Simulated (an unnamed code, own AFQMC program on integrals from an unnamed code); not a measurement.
# SiCO (singlet): AFQMC on the coupled-cluster ladder at distance C1–Si2 = 2.030 Å, cc-pVDZ

How near does AFQMC come to the top of the ladder for SiCO (singlet)?

The runs use the unnamed code, Gaussian basis, and an in-house AFQMC program on its integrals; all values are calculated; cc-pVDZ, frozen cores.

To be run: PBE (unrestricted); r2SCAN (unrestricted); PBE0 (unrestricted); B3LYP (unrestricted); wB97M-V (unrestricted); B2PLYP (unrestricted); CCSD(T) on RHF; CCSDT(Q) on RHF; Phaseless AFQMC, CISD trial on RHF; Free-projection AFQMC, CISD trial on RHF; UHF; CCSD(T) on UHF; CCSDT(Q) on UHF; Phaseless AFQMC, CISD trial on UHF; Free-projection AFQMC, CISD trial on UHF.

13 further runs of the same task are left out: 13 that didn't finish. Runs told in other sessions of the task aren't counted.

### 1 What is computed

The geometry derives from a PBE0/def2-TZVP stationary point (not a proven minimum). One bond is set to the value named and the two fragments are kept rigid.

3 atoms, charge 0, spin multiplicity 1.

Atoms are counted from 1 here; the program's logs count them from 0.

Bond lengths: C1–Si2 2.030 Å, Si2–O3 1.514 Å. Angles: C1–Si2–O3 180.0°.

### 2 PBE (unrestricted)

in.yaml

```yaml
crystal:
  periodic: [false, false, false]
  atoms:
    - {symbol: C, position_ang: [0.000000, 0.000000, 1.858133]}
    - {symbol: Si, position_ang: [0.000000, 0.000000, -0.171867]}
    - {symbol: O, position_ang: [0.000000, 0.000000, -1.686267]}
basis:
  gaussian: {orbitals: cc-pVDZ}
magnetization: {spin_polarized: true, initial_magnetization: 0}
hamiltonian: {xc: {name: PBE}}
output: {orbitals: {seedname: orbitals}}
```

Run with:

```
$ dft run in.yaml --threads 1 --pin off --events-out ev --progress --plain --max-ram 1382MiB
```

The program printed:

```text
Functional definition: PBE
  name "PBE"
  cite "Perdew, Burke & Ernzerhof, Phys. Rev. Lett. 77, 3865 (1996) doi:10.1103/PhysRevLett.77.3865"
  parent pbe
  parameter kappa = 0.804
  parameter beta = 0.06672455060314922
  exchange = pbe_x(kappa = kappa, mu = beta*pi^2/3)
  correlation = pbe_c(beta = beta)
553 factors; their error is unknown
mean field evaluation 1: about -10937.6582 eV, gradient 4.8e1 eV
mean field evaluation 2: about -10782.4056 eV, gradient 1.4e2 eV
mean field evaluation 4: about -10940.3762 eV, gradient 3.2e1 eV
mean field evaluation 8: about -10947.3165 eV, gradient 1.9e0 eV
mean field evaluation 16: about -10947.3410 eV, gradient 2.1e-2 eV
mean field evaluation 32: about -10937.6317 eV, gradient 4.8e1 eV
mean field evaluation 64: about -10947.3183 eV, gradient 1.6e-3 eV
mean field evaluation 96: about -10947.3183 eV, gradient 3.1e-4 eV
mean field -10948.32777432 eV, -402.3436246632 hartree, gradient 9.3e-6 eV, S^2 1.003388; 12 other end points of the search recorded, 0 dependent functions left out
reference -10948.32779754 eV, -402.3436255165 hartree; 14, 14 occupied and 32, 32 virtual orbitals, 553 factors
Total energy: -10948.32779754 eV, -402.3436255165 hartree
```

Wall time 2.2 s (1 thread of AMD EPYC 9R45 (Zen 5), shared host).

From the report: ⟨S²⟩ of the determinant 1.003 (pure singlet: 0.00). The determinant of PBE (⟨S²⟩ 1.00) is far from a pure spin state, so its energy mixes those of several spin states; that is harmless only where they are near-degenerate.

### 3 r2SCAN (unrestricted)

in.yaml: that of step 2 with these lines changed.

```diff
@@ -9,3 +9,2 @@
 magnetization: {spin_polarized: true, initial_magnetization: 0}
-hamiltonian: {xc: {name: PBE}}
-output: {orbitals: {seedname: orbitals}}
+hamiltonian: {xc: {name: r2SCAN}}
```

Same command.

The program printed:

```text
Functional definition: r2SCAN
  name "r2SCAN"
  cite "Furness, Kaplan, Ning, Perdew & Sun, J. Phys. Chem. Lett. 11, 8208 (2020) doi:10.1021/acs.jpclett.0c02405"
  cite "Furness, Kaplan, Ning, Perdew & Sun, J. Phys. Chem. Lett. 11, 9248 (2020) doi:10.1021/acs.jpclett.0c03077"
  parent r2scan
  parameter k0 = 0.174
  parameter k1 = 0.065
  parameter a1 = 4.9479
  exchange = r2scan_x(k0 = k0, k1 = k1, a1 = a1)
  correlation = r2scan_c
553 factors; their error is unknown
mean field evaluation 1: about -10943.8940 eV, gradient 4.4e1 eV
mean field evaluation 2: about -10801.3771 eV, gradient 1.4e2 eV
mean field evaluation 4: about -10930.1144 eV, gradient 6.5e1 eV
mean field evaluation 8: about -10952.1241 eV, gradient 5.9e-2 eV
mean field evaluation 16: about -10953.3646 eV, gradient 2.7e-5 eV
mean field evaluation 32: about -10953.3646 eV, gradient 2.3e-3 eV
mean field -10953.36462180 eV, -402.5287253938 hartree, gradient 5.0e-5 eV, S^2 1.006496; 4 other end points of the search recorded, 0 dependent functions left out
reference -10953.36462956 eV, -402.5287256793 hartree; 14, 14 occupied and 32, 32 virtual orbitals, 553 factors
Total energy: -10953.36462956 eV, -402.5287256793 hartree
```

Run time: 2.9 s. Hardware: 1 thread of AMD EPYC 9R45 (Zen 5), shared host.

From the report: ⟨S²⟩ of the determinant 1.006 (pure singlet: 0.00). The determinant of r2SCAN (⟨S²⟩ 1.01) is far from a pure spin state, so its energy mixes those of several spin states; that is harmless only where they are near-degenerate.

### 4 PBE0 (unrestricted)

in.yaml: that of step 3 with these lines changed.

```diff
@@ -9,2 +9,3 @@
 magnetization: {spin_polarized: true, initial_magnetization: 0}
-hamiltonian: {xc: {name: r2SCAN}}
+hamiltonian: {xc: {name: PBE0}}
+output: {orbitals: {seedname: orbitals}}
```

The command is unchanged.

The program printed, shortened:

```text
Functional definition: PBE0
  name "PBE0"
  cite "Adamo & Barone, J. Chem. Phys. 110, 6158 (1999) doi:10.1063/1.478522"
  cite "Perdew, Burke & Ernzerhof, Phys. Rev. Lett. 77, 3865 (1996) doi:10.1103/PhysRevLett.77.3865"
  parent pbe
[...]
447 factors; integrals over basis functions are off by at most 7.2e-4 eV
[...]
mean field -10948.61017873 eV, -402.3540028338 hartree, gradient 4.5e-5 eV, S^2 1.004968; 4 other end points of the search recorded, 0 dependent functions left out
reference -10948.61019652 eV, -402.3540034874 hartree; 14, 14 occupied and 32, 32 virtual orbitals, 447 factors
Total energy: -10948.61019652 eV, -402.3540034874 hartree
```

It took 1.5 s on 1 thread of AMD EPYC 9R45 (Zen 5), shared host.

From the report: ⟨S²⟩ of the determinant 1.005 (pure singlet: 0.00). The determinant of PBE0 (⟨S²⟩ 1.00) is far from a pure spin state, so its energy mixes those of several spin states; that is harmless only where they are near-degenerate.

### 5 B3LYP (unrestricted)

in.yaml: that of step 4 with these lines changed.

```diff
@@ -9,3 +9,2 @@
 magnetization: {spin_polarized: true, initial_magnetization: 0}
-hamiltonian: {xc: {name: PBE0}}
-output: {orbitals: {seedname: orbitals}}
+hamiltonian: {xc: {name: B3LYP}}
```

Launched as before.

The program printed, shortened:

```text
Functional definition: B3LYP
  name "B3LYP"
  cite "Stephens, Devlin, Chabalowski & Frisch, J. Phys. Chem. 98, 11623 (1994) doi:10.1021/j100096a001"
  cite "Becke, Phys. Rev. A 38, 3098 (1988) doi:10.1103/PhysRevA.38.3098"
  cite "Lee, Yang & Parr, Phys. Rev. B 37, 785 (1988) doi:10.1103/PhysRevB.37.785"
  cite "Vosko, Wilk & Nusair, Can. J. Phys. 58, 1200 (1980) doi:10.1139/p80-159"
[...]
447 factors; integrals over basis functions are off by at most 7.2e-4 eV
[...]
mean field -10956.00121084 eV, -402.6256182540 hartree, gradient 4.7e-5 eV, S^2 1.004108; 4 other end points of the search recorded, 0 dependent functions left out
reference -10956.00137568 eV, -402.6256243117 hartree; 14, 14 occupied and 32, 32 virtual orbitals, 447 factors
Total energy: -10956.00137568 eV, -402.6256243117 hartree
```

Wall time 1.4 s (1 thread of AMD EPYC 9R45 (Zen 5), shared host).

From the report: ⟨S²⟩ of the determinant 1.004 (pure singlet: 0.00). The determinant of B3LYP (⟨S²⟩ 1.00) is far from a pure spin state, so its energy mixes those of several spin states; that is harmless only where they are near-degenerate.

### 6 wB97M-V (unrestricted)

in.yaml: that of step 5 with these lines changed.

```diff
@@ -9,2 +9,3 @@
 magnetization: {spin_polarized: true, initial_magnetization: 0}
-hamiltonian: {xc: {name: B3LYP}}
+hamiltonian: {xc: {name: wB97M-V}}
+output: {orbitals: {seedname: orbitals}}
```

Same command.

The program printed, shortened:

```text
Functional definition: wB97M-V
  name "wB97M-V"
  cite "Mardirossian & Head-Gordon, J. Chem. Phys. 144, 214110 (2016) doi:10.1063/1.4952647"
  cite "Becke, J. Chem. Phys. 107, 8554 (1997) doi:10.1063/1.475007"
  cite "Vydrov & Van Voorhis, J. Chem. Phys. 133, 244103 (2010) doi:10.1063/1.3521275"
  # Of w^i u^j: cxij and so on, Table III.
[...]
  gx(w, u) = 1 - cx + cx01*u + cx10*w
  gss(w, u) = css00 + css04*u^4 + css10*w + css20*w^2 + css43*w^4*u^3
  gos(w, u) = cos00 + cos10*w + (cos20 + cos21*u)*w^2 + (cos60 + cos61*u)*w^6
[...]
      + integral(e_c_pw_mod_opposite_spin*gos(b97_w_opposite, b97_u_opposite)) + vv10(b, c)
447 factors; integrals over basis functions are off by at most 7.2e-4 eV
127 factors; integrals over basis functions are off by at most 2.6e-5 eV
[...]
mean field -10953.94634318 eV, -402.5501032603 hartree, gradient 7.1e-5 eV, S^2 1.002932; 5 other end points of the search recorded, 0 dependent functions left out
reference -10953.94637246 eV, -402.5501043362 hartree; 14, 14 occupied and 32, 32 virtual orbitals, 447 factors
Total energy: -10953.94637246 eV, -402.5501043362 hartree
```

It took 4 s on 1 thread of AMD EPYC 9R45 (Zen 5), shared host.

From the report: ⟨S²⟩ of the determinant 1.003 (pure singlet: 0.00). The determinant of wB97M-V (⟨S²⟩ 1.00) is far from a pure spin state, so its energy mixes those of several spin states; that is harmless only where they are near-degenerate.

### 7 B2PLYP (unrestricted)

in.yaml: that of step 6 with these lines changed.

```diff
@@ -9,3 +9,3 @@
 magnetization: {spin_polarized: true, initial_magnetization: 0}
-hamiltonian: {xc: {name: wB97M-V}}
-output: {orbitals: {seedname: orbitals}}
+hamiltonian: {xc: {name: B2PLYP}}
+correlation: {electrons: outside_noble_gas}
```

The command is unchanged.

The program printed, shortened:

```text
Functional definition: B2PLYP
  name "B2PLYP"
  cite "Grimme, J. Chem. Phys. 124, 034108 (2006) doi:10.1063/1.2148954"
  cite "Becke, Phys. Rev. A 38, 3098 (1988) doi:10.1103/PhysRevA.38.3098"
  cite "Lee, Yang & Parr, Phys. Rev. B 37, 785 (1988) doi:10.1103/PhysRevB.37.785"
[...]
447 factors; integrals over basis functions are off by at most 7.2e-4 eV
[...]
mean field -10945.98265166 eV, -402.2574429949 hartree, gradient 2.2e-6 eV, S^2 1.006901; 5 other end points of the search recorded, 0 dependent functions left out
7 core orbitals not correlated: weight in the atoms' cores, before any rotation towards them, 1.000 or more for the frozen orbitals, at most 0.000 for the correlated occupied ones
reference -10945.98275802 eV, -402.2574469037 hartree; 7, 7 occupied and 32, 32 virtual orbitals, 447 factors
second order -12.90586476 eV of doubles, -0.00000000 eV of singles
Total energy: -10949.46734151 eV, -402.3855029848 hartree
```

Wall time 1.8 s (1 thread of AMD EPYC 9R45 (Zen 5), shared host).

From the report: ⟨S²⟩ of the determinant 1.007 (pure singlet: 0.00). The determinant of B2PLYP (⟨S²⟩ 1.01) is far from a pure spin state, so its energy mixes those of several spin states; that is harmless only where they are near-degenerate.

### 8 CCSD(T) on RHF

in.yaml: that of step 7 with these lines changed.

```diff
@@ -8,4 +8,3 @@
   gaussian: {orbitals: cc-pVDZ}
-magnetization: {spin_polarized: true, initial_magnetization: 0}
-hamiltonian: {xc: {name: B2PLYP}}
-correlation: {electrons: outside_noble_gas}
+magnetization: {spin_polarized: false}
+correlation: {method: ccsd_t, electrons: outside_noble_gas, hamiltonian_folder: ham}
```

The command is unchanged.

The program printed, shortened:

```text
Functional definition: HF
  name "HF"
  cite "Fock, Z. Phys. 61, 126 (1930) doi:10.1007/BF01340294"
  parent pbe
[...]
447 factors; integrals over basis functions are off by at most 7.2e-4 eV
[...]
mean field -10922.91760944 eV, -401.4098183275 hartree, gradient 4.1e-6 eV, S^2 0.000000; 8 other end points of the search recorded, 0 dependent functions left out; unrestricted orbitals would lower it
[...]
determinant -10922.91760944 eV, -401.4098183275 hartree, with singles and doubles -10933.86383572 eV, -401.8120847236 hartree
determinant -10916.16446579 eV, -401.1616448757 hartree, with singles and doubles -10927.84836105 eV, -401.5910201070 hartree
unrestricted determinant -10924.28163210 eV, -401.4599452358 hartree, S^2 1.0109
7 core orbitals not correlated: weight in the atoms' cores, before any rotation towards them, 1.000 or more for the frozen orbitals, at most 0.000 for the correlated occupied ones
reference -10922.91760944 eV, -401.4098183275 hartree; 7, 7 occupied and 32, 32 virtual orbitals, 447 factors
second order -10.28073511 eV of doubles, -0.00000000 eV of singles
cycle   1  -10.95084818 eV  change   -4.6e-3 eV  update   5.7e-3
[...]
cycle  12  -10.95650161 eV  change    1.0e-6 eV  update   7.8e-6
perturbative correction -0.57704641 eV, -0.0212060645 hartree
Total energy: -10934.45115746 eV, -401.8336683996 hartree
```

Wall time 0.63 s (1 thread of AMD EPYC 9R45 (Zen 5), shared host).

From the report: correlation -11.5335 eV; T1 0.038; largest double amplitude 0.10.

This run also writes the integrals to the folder ham.

### 9 CCSDT(Q) on RHF

in.yaml: that of step 8 with these lines changed.

```diff
@@ -9,2 +9,2 @@
 magnetization: {spin_polarized: false}
-correlation: {method: ccsd_t, electrons: outside_noble_gas, hamiltonian_folder: ham}
+correlation: {method: ccsdt_q, electrons: outside_noble_gas}
```

Launched as before.

The program printed, shortened:

```text
Functional definition: HF
  name "HF"
  cite "Fock, Z. Phys. 61, 126 (1930) doi:10.1007/BF01340294"
  parent pbe
[...]
809 factors; integrals over basis functions are off by at most 2.0e-7 eV
[...]
mean field -10922.91771470 eV, -401.4098221956 hartree, gradient 3.3e-6 eV, S^2 0.000000; 8 other end points of the search recorded, 0 dependent functions left out; unrestricted orbitals would lower it
[...]
determinant -10922.91771470 eV, -401.4098221956 hartree, with singles and doubles -10933.86396911 eV, -401.8120896257 hartree
determinant -10916.16458910 eV, -401.1616494073 hartree, with singles and doubles -10927.84850091 eV, -401.5910252466 hartree
unrestricted determinant -10924.28174216 eV, -401.4599492803 hartree, S^2 1.0109
7 core orbitals not correlated: weight in the atoms' cores, before any rotation towards them, 1.000 or more for the frozen orbitals, at most 0.000 for the correlated occupied ones
reference -10922.91771470 eV, -401.4098221956 hartree; 7, 7 occupied and 32, 32 virtual orbitals, 809 factors
second order -10.28078239 eV of doubles, -0.00000000 eV of singles
cycle   1  -10.15286250 eV  change    1.3e-1 eV  update   1.9e-1
[...]
cycle  36  -11.64866608 eV  change   -1.2e-7 eV  update   5.6e-7
perturbative correction -0.16313678 eV, -0.0059951660 hartree
Total energy: -10934.72951755 eV, -401.8438979441 hartree
```

It took 6.5 s on 1 thread of AMD EPYC 9R45 (Zen 5), shared host; peak memory 0.28 GiB.

From the report: correlation -11.8118 eV; T1 0.039; largest double amplitude 0.45.

### 10 Phaseless AFQMC, CISD trial on RHF

It reads the integrals that the CCSD(T) run on this determinant wrote.

Run with:

```
$ afqmc ham --method phaseless --trial cisd --walkers 60 --populations 1 --least-time 40 --time-step 0.005 --steps-per-block 50 --equilibration-blocks 28 --max-blocks 300 --target-error 0.00045 --factor-cut 1e-05 --seed 6921 --release-times 0.24,0.51,0.99,1.62,2.4 --release-step 0.03 --release-every 4 --taylor-order 6
```

The program printed:

```text
orbitals 39  electrons 7 7  factors 282 of 447
reference energy -401.40981833 Eh
CCSD correlation -0.40264345 Eh in 18 cycles, weight of the determinant in the CISD state 0.7854
energy of the start -401.812462 Eh
 block  time / (1/Eh)  mean weight  energy / Eh
     1     0.250  0.9990  -401.803437
     2     0.500  1.0037  -401.807621
     3     0.750  1.0018  -401.810545
     4     1.000  1.0018  -401.818914
     5     1.250  1.0014  -401.824466
     6     1.500  0.9979  -401.835808
     7     1.750  1.0016  -401.828802
     8     2.000  0.9991  -401.823436
     9     2.250  1.0042  -401.818720
    10     2.500  1.0014  -401.824806
    17     4.250  0.9992  -401.824752
    25     6.250  0.9987  -401.835367
    33     8.250  0.9981  -401.818507
    41    10.250  1.0012  -401.841205
    49    12.250  1.0018  -401.797675
    57    14.250  0.9966  -401.847571
    65    16.250  1.0024  -401.830399
    73    18.250  1.0012  -401.803840
    81    20.250  0.9986  -401.838826
    89    22.250  1.0027  -401.881844
    97    24.250  0.9997  -401.847659
   105    26.250  1.0030  -401.850002
   113    28.250  1.0037  -401.833652
   121    30.250  1.0004  -401.837140
   129    32.250  0.9970  -401.821933
   137    34.250  0.9981  -401.829226
   145    36.250  0.9991  -401.812484
   153    38.250  1.0064  -401.831901
   161    40.250  0.9977  -401.846574
   169    42.250  0.9982  -401.840465
   177    44.250  0.9972  -401.823060
   185    46.250  0.9984  -401.918584
   193    48.250  0.9964  -401.829786
   201    50.250  1.0000  -401.829809
   209    52.250  1.0013  -401.840117
   217    54.250  1.0027  -401.921896
   225    56.250  0.9995  -401.838200
   233    58.250  1.0003  -401.827914
   241    60.250  0.9995  -401.841906
   249    62.250  1.0017  -401.830523
   257    64.250  0.9992  -401.828254
   265    66.250  1.0021  -401.855000
   273    68.250  1.0000  -401.852738
   281    70.250  0.9977  -401.838806
   289    72.250  1.0013  -401.832678
   297    74.250  1.0015  -401.830872
   305    76.250  1.0000  -401.835540
   313    78.250  1.0012  -401.828714
   321    80.250  1.0008  -401.837315
blocks merged  error / Eh  count
     1  0.001105  300
     2  0.001332  150
     4  0.001550  75
     8  0.001855  37
    16  0.001985  18
    32  0.001594  9
released: time / (1/Eh)  energy / Eh  error  mean overlap
  0.24  -401.836738  0.001609  1.0044
  0.51  -401.836618  0.001540  1.0271
  0.99  -401.841884  0.002272  1.0168
  1.62  -401.841673  0.003654  1.0020
  2.40  -401.839584  0.004479  1.0586
energy -401.838896 +/- 0.001985 Eh
```

Hardware: 1 thread of AMD EPYC 9R45 (Zen 5), shared host.

Energy -10934.5934 ± 0.0540 eV. The run doesn't count as converged. Caveats: constraint bias not in the error; error above the target.

### 11 Free-projection AFQMC, CISD trial on RHF

It reads the integrals that the CCSD(T) run on this determinant wrote.

Run with:

```
$ afqmc ham --method free --trial cisd --walkers 60 --time-step 0.03 --max-blocks 80 --target-error 0.00045 --factor-cut 1e-05 --seed 2610 --times 0,0.21,0.42,0.81,1.2,1.8,2.4,3 --taylor-order 8
```

The program printed:

```text
orbitals 39  electrons 7 7  factors 282 of 447
reference energy -401.40981833 Eh
CCSD correlation -0.40264345 Eh in 18 cycles, weight of the determinant in the CISD state 0.7854
repeat  energy at the last time / Eh  error
    10  -401.842791  0.007110
    20  -401.841328  0.005220
    30  -401.842347  0.003891
    40  -401.844381  0.003649
    50  -401.841075  0.003288
    60  -401.842135  0.002958
    70  -401.840865  0.002798
    80  -401.843011  0.002761
time / (1/Eh)  energy / Eh  error  mean overlap
  0.00  -401.812475  0.001205  1.2733
  0.21  -401.822815  0.001085  1.2652
  0.42  -401.827083  0.001055  1.2638
  0.81  -401.829367  0.001093  1.2973
  1.20  -401.832236  0.001145  1.3029
  1.80  -401.830932  0.001523  1.3448
  2.40  -401.837982  0.002413  1.2868
  3.00  -401.843011  0.002761  1.2501
energy -401.843011 +/- 0.002761 Eh
```

Energy -10934.7054 ± 0.0751 eV. The run doesn't count as converged. Caveats: remainder of the start not in the error; start not forgotten; error above the target.

### 12 UHF

in.yaml: that of step 9 with these lines changed.

```diff
@@ -8,3 +8,4 @@
   gaussian: {orbitals: cc-pVDZ}
-magnetization: {spin_polarized: false}
-correlation: {method: ccsdt_q, electrons: outside_noble_gas}
+magnetization: {spin_polarized: true, initial_magnetization: 0}
+hamiltonian: {xc: hf}
+output: {orbitals: {seedname: orbitals}}
```

Run with:

```
$ dft run in.yaml --threads 1 --pin off --events-out ev --progress --plain --max-ram 1382MiB
```

The program printed, shortened:

```text
Functional definition: HF
  name "HF"
  cite "Fock, Z. Phys. 61, 126 (1930) doi:10.1007/BF01340294"
  parent pbe
[...]
447 factors; integrals over basis functions are off by at most 7.2e-4 eV
[...]
mean field -10924.28163210 eV, -401.4599452358 hartree, gradient 1.5e-5 eV, S^2 1.010893; 7 other end points of the search recorded, 0 dependent functions left out
reference -10924.28163210 eV, -401.4599452358 hartree; 14, 14 occupied and 32, 32 virtual orbitals, 447 factors
Total energy: -10924.28163210 eV, -401.4599452358 hartree
```

Run time: 0.54 s. Hardware: 1 thread of AMD EPYC 9R45 (Zen 5), shared host.

From the report: ⟨S²⟩ of the determinant 1.011 (pure singlet: 0.00). The determinant of HF (⟨S²⟩ 1.01) is far from a pure spin state, so its energy mixes those of several spin states; that is harmless only where they are near-degenerate.

(Part 1 of 2 ends here.)
